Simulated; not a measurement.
# SiCCl+ (triplet): one geometry, many settings

What do other methods and options give for SiCCl+ (triplet) at this geometry, and how long do they take?

Computed with an electronic-structure code, Gaussian basis. Level: the settings change from run to run.

20 further runs of the same task are left out: 4 that didn't finish, 16 set aside as unsound or not needed.

## Step 1: What is computed

The geometry is a PBE0/def2-TZVP stationary point (not a proven minimum) of the parent state, kept for this charge and spin.

3 atoms, charge 1, spin multiplicity 3.

Atoms are counted from 1 here; the program's logs count them from 0.

Bond lengths: C1–Si2 1.858 Å, Si2–Cl3 2.076 Å. Angles: C1–Si2–Cl3 103.7°.

## Step 2: CASSCF(2,5)/cc-pVDZ

File in.yaml:

```yaml
crystal:
  periodic: [false, false, false]
  atoms:
    - {symbol: C, position_ang: [0.000000, -0.896812, 1.818922]}
    - {symbol: Si, position_ang: [0.000000, 0.607235, 0.728623]}
    - {symbol: Cl, position_ang: [0.000000, -0.177225, -1.193419]}
basis:
  gaussian: {orbitals: cc-pVDZ}
total_charge: 1
magnetization: {spin_polarized: false, initial_magnetization: 2}
hamiltonian: {pseudopotentials: {relativity: scalar}}
correlation: {active_space: {window: {electrons: 2, orbitals: 5}}}
scf: {lower_state_search: off}
```

Run with:

```sh
dft run in.yaml --threads 1 --pin off --events-out ev --progress --plain --max-ram 2393MiB
```

Log:

```text
Functional definition: HF
  name "HF"
  cite "Fock, Z. Phys. 61, 126 (1930) doi:10.1007/BF01340294"
  parent pbe
  exchange = exact_x
  correlation = 0
these checks for a lower state are left out or cut short: stability, starts, cluster_reference, orbital_swaps, neighbouring_geometries, increment
511 factors; integrals over basis functions are off by at most 8.3e-4 eV
mean field evaluation 1: about -21430.0746 eV, gradient 2.2e1 eV
mean field evaluation 2: about -21430.0800 eV, gradient 2.2e1 eV
mean field evaluation 4: about -21432.4815 eV, gradient 3.4e0 eV
mean field evaluation 8: about -21432.8122 eV, gradient 3.8e-1 eV
mean field evaluation 16: about -21432.8174 eV, gradient 2.1e-6 eV
mean field -21432.81741586 eV, -787.6415123473 hartree, gradient 2.1e-6 eV, S^2 2.000000; 0 other end points of the search recorded, 0 dependent functions left out
reference -21432.81741586 eV, -787.6415123473 hartree; 19, 17 occupied and 31, 33 virtual orbitals, 511 factors
state -21432.95475329 eV, -787.6465594050 hartree
Total energy: -21432.95475329 eV, -787.6465594050 hartree
Relativity: scalar
Checks for a lower state left out: stability, starts, cluster_reference, orbital_swaps, neighbouring_geometries, increment
```

Run time: 0.51 s. Hardware: 1 thread of Intel Xeon 6975P-C, shared host.

From the report: 25 determinants; active occupations 1.00, 1.00, 0.00, 0.00, 0.00.

## Step 3: CCSD(T)/cc-pVDZ

File in.yaml:

```yaml
crystal:
  periodic: [false, false, false]
  atoms:
    - {symbol: C, position_ang: [0.000000, -0.896812, 1.818922]}
    - {symbol: Si, position_ang: [0.000000, 0.607235, 0.728623]}
    - {symbol: Cl, position_ang: [0.000000, -0.177225, -1.193419]}
basis:
  gaussian: {orbitals: cc-pVDZ, fitting: {mean_field: def2-universal-jkfit}}
total_charge: 1
magnetization: {spin_polarized: false, initial_magnetization: 2}
hamiltonian: {xc: {name: B3LYP}}
correlation: {method: ccsd_t, electrons: outside_noble_gas, diis_vectors: 1}
scf: {lower_state_search: off}
```

Launched as before.

Log, shortened:

```text
Functional definition: B3LYP
  name "B3LYP"
  cite "Stephens, Devlin, Chabalowski & Frisch, J. Phys. Chem. 98, 11623 (1994) doi:10.1021/j100096a001"
  cite "Becke, Phys. Rev. A 38, 3098 (1988) doi:10.1103/PhysRevA.38.3098"
  cite "Lee, Yang & Parr, Phys. Rev. B 37, 785 (1988) doi:10.1103/PhysRevB.37.785"
  cite "Vosko, Wilk & Nusair, Can. J. Phys. 58, 1200 (1980) doi:10.1139/p80-159"
[...]
331 factors; integrals over basis functions are off by at most 2.6e-2 eV
[...]
mean field -21424.01794622 eV, -787.3181378026 hartree, gradient 2.9e-6 eV, S^2 2.000000; 0 other end points of the search recorded, 0 dependent functions left out
11 core orbitals not correlated: weight in the atoms' cores, before any rotation towards them, 1.000 or more for the frozen orbitals, at most 0.000 for the correlated occupied ones
reference -21382.99109147 eV, -785.8104286995 hartree; 8, 6 occupied and 31, 33 virtual orbitals, 331 factors
second order -8.46579384 eV of doubles, -0.51267133 eV of singles
cycle   1  -8.83425128 eV  change    1.3e-1 eV  update   1.5e-1
[...]
cycle  65  -9.40571710 eV  change    1.4e-5 eV  update   1.5e-5
perturbative correction -0.50144237 eV, -0.0184276673 hartree
Total energy: -21392.89825095 eV, -786.1745100950 hartree
Checks for a lower state left out: stability, starts, cluster_reference, orbital_swaps, neighbouring_geometries, increment
```

It took 1.6 s on 1 thread of Intel Xeon 6975P-C, shared host.

From the report: correlation -9.9072 eV; T1 0.029; largest double amplitude 0.15. The orbitals are Kohn-Sham ones, so correlation energy and T1 don't compare with those on Hartree-Fock orbitals.

## Step 4: CISD/cc-pVDZ

File in.yaml:

```yaml
crystal:
  periodic: [false, false, false]
  atoms:
    - {symbol: C, position_ang: [0.000000, -0.896812, 1.818922]}
    - {symbol: Si, position_ang: [0.000000, 0.607235, 0.728623]}
    - {symbol: Cl, position_ang: [0.000000, -0.177225, -1.193419]}
basis:
  gaussian: {orbitals: cc-pVDZ}
total_charge: 1
magnetization: {spin_polarized: false, initial_magnetization: 2}
correlation: {active_space: {ras: {orbitals: [6, 2, 31], electrons: 14, max_holes: 2, max_particles: 2}, fixed_orbitals: true}}
scf: {lower_state_search: off}
```

The command is unchanged.

Log, shortened:

```text
Functional definition: HF
  name "HF"
  cite "Fock, Z. Phys. 61, 126 (1930) doi:10.1007/BF01340294"
  parent pbe
[...]
512 factors; integrals over basis functions are off by at most 8.3e-4 eV
[...]
mean field -21383.81855303 eV, -785.8408373509 hartree, gradient 2.0e-6 eV, S^2 2.000000; 0 other end points of the search recorded, 0 dependent functions left out
reference -21383.81855303 eV, -785.8408373509 hartree; 19, 17 occupied and 31, 33 virtual orbitals, 512 factors
state -21391.53298758 eV, -786.1243375919 hartree
Total energy: -21391.53298758 eV, -786.1243375919 hartree
Checks for a lower state left out: stability, starts, cluster_reference, orbital_swaps, neighbouring_geometries, increment
```

Wall time 5.5 s (1 thread of Intel Xeon 6975P-C, shared host).

From the report: 151,326 determinants.

## Step 5: BCCD on ROHF/cc-pVDZ

Edit in.yaml of step 4 so:

```diff
@@ -10,3 +10,4 @@
 magnetization: {spin_polarized: false, initial_magnetization: 2}
-correlation: {active_space: {ras: {orbitals: [6, 2, 31], electrons: 14, max_holes: 2, max_particles: 2}, fixed_orbitals: true}}
-scf: {lower_state_search: off}
+hamiltonian: {pseudopotentials: {relativity: none}}
+correlation: {method: bccd, electrons: outside_noble_gas, diis_vectors: 12}
+scf: {omitted_lower_state_checks: [cluster_reference]}
```

The command is unchanged.

Log, shortened:

```text
Functional definition: HF
  name "HF"
  cite "Fock, Z. Phys. 61, 126 (1930) doi:10.1007/BF01340294"
  parent pbe
[...]
512 factors; integrals over basis functions are off by at most 8.3e-4 eV
[...]
mean field -21383.81855303 eV, -785.8408373509 hartree, gradient 2.0e-6 eV, S^2 2.000000; 14 other end points of the search recorded, 0 dependent functions left out
11 core orbitals not correlated: weight in the atoms' cores, before any rotation towards them, 1.000 or more for the frozen orbitals, at most 0.000 for the correlated occupied ones
reference -21383.81855303 eV, -785.8408373509 hartree; 8, 6 occupied and 31, 33 virtual orbitals, 512 factors
second order -7.35046261 eV of doubles, -0.08268746 eV of singles
cycle   1  -8.19117056 eV  change   -7.6e-1 eV  update   1.3e-1
[...]
cycle  24  -8.70438505 eV  change   -1.1e-5 eV  update   6.7e-6
Total energy: -21392.52293808 eV, -786.1607176016 hartree
Checks for a lower state left out: cluster_reference
```

It took 2.6 s on 1 thread of Intel Xeon 6975P-C, shared host.

From the report: correlation -8.7044 eV; largest double amplitude 0.16.

## Step 6: BCCD/cc-pVDZ

Edit in.yaml of step 5 so:

```diff
@@ -10,4 +10,3 @@
 magnetization: {spin_polarized: false, initial_magnetization: 2}
-hamiltonian: {pseudopotentials: {relativity: none}}
-correlation: {method: bccd, electrons: outside_noble_gas, diis_vectors: 12}
-scf: {omitted_lower_state_checks: [cluster_reference]}
+hamiltonian: {xc: {name: PBE}}
+correlation: {method: bccd, electrons: outside_noble_gas}
```

Launched as before.

Log, shortened:

```text
Functional definition: PBE
  name "PBE"
  cite "Perdew, Burke & Ernzerhof, Phys. Rev. Lett. 77, 3865 (1996) doi:10.1103/PhysRevLett.77.3865"
  parent pbe
[...]
512 factors; integrals over basis functions are off by at most 8.3e-4 eV
[...]
mean field -21412.87741681 eV, -786.9087308982 hartree, gradient 1.9e-6 eV, S^2 2.000000; 8 other end points of the search recorded, 0 dependent functions left out
[...]
unrestricted determinant -21384.56215070 eV, -785.8681640615 hartree, S^2 2.7905
11 core orbitals not correlated: weight in the atoms' cores, before any rotation towards them, 1.000 or more for the frozen orbitals, at most 0.000 for the correlated occupied ones
reference -21382.51757797 eV, -785.7930273993 hartree; 8, 6 occupied and 31, 33 virtual orbitals, 512 factors
second order -8.87341651 eV of doubles, -0.75001786 eV of singles
cycle   1  -9.21827767 eV  change    3.8e-1 eV  update   1.7e-1
[...]
cycle  22  -9.84871003 eV  change   -1.5e-5 eV  update   1.7e-5
WARN: the results are in doubt because among natural orbitals full CI differs from the method by -0.087 eV
Total energy: -21392.36628800 eV, -786.1549608172 hartree
In doubt: among natural orbitals full CI differs from the method by -0.087 eV
```

Run time: 5.5 s. Hardware: 1 thread of Intel Xeon 6975P-C, shared host.

From the report: correlation -9.8487 eV; largest double amplitude 0.16. The program marks this result as in doubt; its last lines say why.

## Step 7: NEVPT4(SD)(10,6)/6-31G

Edit in.yaml of step 6 so:

```diff
@@ -7,6 +7,5 @@
 basis:
-  gaussian: {orbitals: cc-pVDZ}
+  gaussian: {orbitals: 6-31G}
 total_charge: 1
 magnetization: {spin_polarized: false, initial_magnetization: 2}
-hamiltonian: {xc: {name: PBE}}
-correlation: {method: bccd, electrons: outside_noble_gas}
+correlation: {method: fic_nevpt4_sd, electrons: outside_noble_gas, active_space: {window: {electrons: 10, orbitals: 6}}}
```

Launched as before.

Log, shortened:

```text
Functional definition: HF
  name "HF"
  cite "Fock, Z. Phys. 61, 126 (1930) doi:10.1007/BF01340294"
  parent pbe
[...]
407 factors; integrals over basis functions are off by at most 9.8e-5 eV
[...]
mean field -21380.58765608 eV, -785.7221040780 hartree, gradient 4.5e-6 eV, S^2 2.000000; 14 other end points of the search recorded, 0 dependent functions left out
reference -21380.58765608 eV, -785.7221040780 hartree; 19, 17 occupied and 16, 18 virtual orbitals, 407 factors
state -21380.58848296 eV, -785.7221344654 hartree
state -21380.58848296 eV, -785.7221344654 hartree; corrected -21384.69881194 eV, -785.8731862695 hartree
WARN: 4 active orbitals are nearly empty or full. The corrections depend on them more than the energy does, and are more stable in an active space without them
Total energy: -21384.69881194 eV, -785.8731862695 hartree
```

Wall time 1.8 s (1 thread of Intel Xeon 6975P-C, shared host).

From the report: 16 determinants; active occupations 2.00, 2.00, 2.00, 2.00, 1.00, 1.00. The report marks this result as in doubt.

## Step 8: MRCISD+Q(relaxed)(2,3)/6-31G

Edit in.yaml of step 7 so:

```diff
@@ -10,2 +10,2 @@
 magnetization: {spin_polarized: false, initial_magnetization: 2}
-correlation: {method: fic_nevpt4_sd, electrons: outside_noble_gas, active_space: {window: {electrons: 10, orbitals: 6}}}
+correlation: {method: fic_mrcisd_q_relaxed, electrons: valence, active_space: {window: {electrons: 2, orbitals: 3}, states: [{multiplicity: 3, weights: [0.5, 0.5]}]}}
```

Launched as before.

Log, shortened:

```text
Functional definition: HF
  name "HF"
  cite "Fock, Z. Phys. 61, 126 (1930) doi:10.1007/BF01340294"
  parent pbe
[...]
735 factors; integrals over basis functions are off by at most 6.3e-8 eV
[...]
mean field -21380.58788632 eV, -785.7221125393 hartree, gradient 5.2e-6 eV, S^2 2.000000; 14 other end points of the search recorded, 0 dependent functions left out
reference -21380.58788632 eV, -785.7221125393 hartree; 19, 17 occupied and 16, 18 virtual orbitals, 735 factors
state -21380.56049529 eV, -785.7211059377 hartree
state -21379.67694309 eV, -785.6886359932 hartree
contracted CI cycle   1: correlation 0.00000000 eV, 0.0000000000 hartree, residual 1.32e1 eV
contracted CI cycle   2: correlation -3.57761437 eV, -0.1314749031 hartree, residual 3.22e0 eV
contracted CI cycle   3: correlation -3.95418905 eV, -0.1453137673 hartree, residual 1.69e0 eV
[...]
contracted CI cycle   6: correlation -3.85865781 eV, -0.1418030591 hartree, residual 1.46e-1 eV
contracted CI cycle   7: correlation -3.85937210 eV, -0.1418293088 hartree, residual 6.27e-2 eV
contracted CI cycle   8: correlation -3.85949492 eV, -0.1418338221 hartree, residual 2.72e-2 eV
contracted CI cycle   9: correlation -3.85951815 eV, -0.1418346759 hartree, residual 1.22e-2 eV
contracted CI cycle  10: correlation -3.85952267 eV, -0.1418348419 hartree, residual 6.32e-3 eV
contracted CI cycle  11: correlation -3.85952389 eV, -0.1418348867 hartree, residual 3.08e-3 eV
contracted CI cycle  12: correlation -3.85952420 eV, -0.1418348981 hartree, residual 1.65e-3 eV
contracted CI cycle  13: correlation -3.85952428 eV, -0.1418349011 hartree, residual 8.19e-4 eV
contracted CI cycle  14: correlation -3.85952430 eV, -0.1418349018 hartree, residual 3.51e-4 eV
state -21379.67694309 eV, -785.6886359932 hartree; corrected -21384.11756770 eV, -785.8518259377 hartree
Total energy: -21384.72768161 eV, -785.8742472101 hartree
```

Wall time 1.7 s (1 thread of Intel Xeon 6975P-C, shared host).

From the report: 4 determinants; active occupations (of the averaged states) 1.00, 0.50, 0.50.

## Step 9: BCCD/STO-3G

File in.yaml:

```yaml
crystal:
  periodic: [false, false, false]
  atoms:
    - {symbol: C, position_ang: [0.000000, -0.896812, 1.818922]}
    - {symbol: Si, position_ang: [0.000000, 0.607235, 0.728623]}
    - {symbol: Cl, position_ang: [0.000000, -0.177225, -1.193419]}
basis:
  gaussian: {orbitals: STO-3G}
total_charge: 1
magnetization: {spin_polarized: true, initial_magnetization: 2}
hamiltonian: {xc: {name: PBE}}
correlation: {method: bccd, electrons: outside_noble_gas}
```

Launched as before.

Log, shortened:

```text
Functional definition: PBE
  name "PBE"
  cite "Perdew, Burke & Ernzerhof, Phys. Rev. Lett. 77, 3865 (1996) doi:10.1103/PhysRevLett.77.3865"
  parent pbe
[...]
254 factors; integrals over basis functions are off by at most 2.2e-5 eV
[...]
mean field -21173.20804153 eV, -778.1010438105 hartree, gradient 5.2e-6 eV, S^2 2.006370; 6 other end points of the search recorded, 0 dependent functions left out
11 core orbitals not correlated: weight in the atoms' cores, before any rotation towards them, 0.999 or more for the frozen orbitals, at most 0.000 for the correlated occupied ones
reference -21147.38618891 eV, -777.1521082291 hartree; 8, 6 occupied and 4, 6 virtual orbitals, 254 factors
second order -3.25085991 eV of doubles, -0.73229990 eV of singles
cycle   1  -3.58276192 eV  change    3.6e-1 eV  update   1.6e-1
[...]
cycle  22  -4.05984752 eV  change    6.0e-6 eV  update   1.5e-5
WARN: the results are in doubt because among natural orbitals full CI differs from the method by -0.155 eV
Total energy: -21151.44603643 eV, -777.3013048737 hartree
In doubt: among natural orbitals full CI differs from the method by -0.155 eV
```

It took 1.6 s on 1 thread of Intel Xeon 6975P-C, shared host.

From the report: ⟨S²⟩ of the determinant 2.006 (pure triplet: 2.00); correlation -4.0598 eV; largest double amplitude 0.19. The program marks this result as in doubt; its last lines say why.

## Step 10: HF/cc-pVDZ

Edit in.yaml of step 9 so:

```diff
@@ -7,6 +7,7 @@
 basis:
-  gaussian: {orbitals: STO-3G}
+  gaussian: {orbitals: cc-pVDZ}
 total_charge: 1
 magnetization: {spin_polarized: true, initial_magnetization: 2}
-hamiltonian: {xc: {name: PBE}}
-correlation: {method: bccd, electrons: outside_noble_gas}
+hamiltonian: {xc: hf}
+scf: {lower_state_search: full}
+output: {forces: true, orbitals: {seedname: orbitals}}
```

Same command.

Log, shortened:

```text
Functional definition: HF
  name "HF"
  cite "Fock, Z. Phys. 61, 126 (1930) doi:10.1007/BF01340294"
  parent pbe
[...]
512 factors; integrals over basis functions are off by at most 8.3e-4 eV
[...]
mean field -21384.56215070 eV, -785.8681640615 hartree, gradient 5.3e-6 eV, S^2 2.790550; 15 other end points of the search recorded, 0 dependent functions left out
[...]
reference -21384.56215070 eV, -785.8681640615 hartree; 19, 17 occupied and 31, 33 virtual orbitals, 512 factors
Total energy: -21384.56215070 eV, -785.8681640615 hartree
Atom 0 at     0.000000    -0.896812     1.818922 Å, force    -0.000000     1.155727     0.039020 eV/Å
Atom 1 at     0.000000     0.607235     0.728623 Å, force     0.000000    -2.381549    -1.361335 eV/Å
Atom 2 at     0.000000    -0.177225    -1.193419 Å, force    -0.000000     1.225821     1.322315 eV/Å
Dipole moment:     0.000000     0.460136     0.785870 e Å
```

It took 2.8 s on 1 thread of Intel Xeon 6975P-C, shared host.

From the report: ⟨S²⟩ of the determinant 2.791 (pure triplet: 2.00). The determinant is far from a pure spin state, so its energy mixes those of several spin states (harmless only where they are near-degenerate, as at dissociation).

## Step 11: The runs in one table

 † marks a result that the program doubts.

| level | correlated | functions | energy (eV) | time |
| --- | --- | --- | --- | --- |
| CASSCF(2,5)/cc-pVDZ (relativity set) |  | 50 | -21432.9548 | 0.51 s |
| CCSD(T)/cc-pVDZ (on B3LYP orbitals) | outside noble gas | 50 | -21392.8983 | 1.6 s |
| CISD/cc-pVDZ | outside noble gas | 50 | -21391.5330 | 5.5 s |
| BCCD on ROHF/cc-pVDZ | outside noble gas | 50 | -21392.5229 | 2.6 s |
| BCCD/cc-pVDZ (on PBE orbitals) † | outside noble gas | 50 | -21392.3663 | 5.5 s |
| NEVPT4(SD)(10,6)/6-31G † | outside noble gas | 35 | -21384.6988 | 1.8 s |
| MRCISD+Q(relaxed)(2,3)/6-31G (mean of several states) | valence | 35 | -21384.7277 | 1.7 s |
| BCCD/STO-3G (on PBE orbitals) † | outside noble gas | 23 | -21151.4460 | 1.6 s |
| HF/cc-pVDZ |  | 50 | -21384.5622 | 2.8 s |

## Step 12: Outcome

| quantity | value |
| --- | --- |
| runs | 9 |
| quickest | CASSCF(2,5)/cc-pVDZ (relativity set), 0.51 s |
| slowest | CISD/cc-pVDZ, 5.5 s |

What this shows: Total energies in different bases, with other cores or another treatment of relativity can't be set against each other. CISD/cc-pVDZ took 11 times as long as CASSCF(2,5)/cc-pVDZ (relativity set); the jobs differ in more than the method.
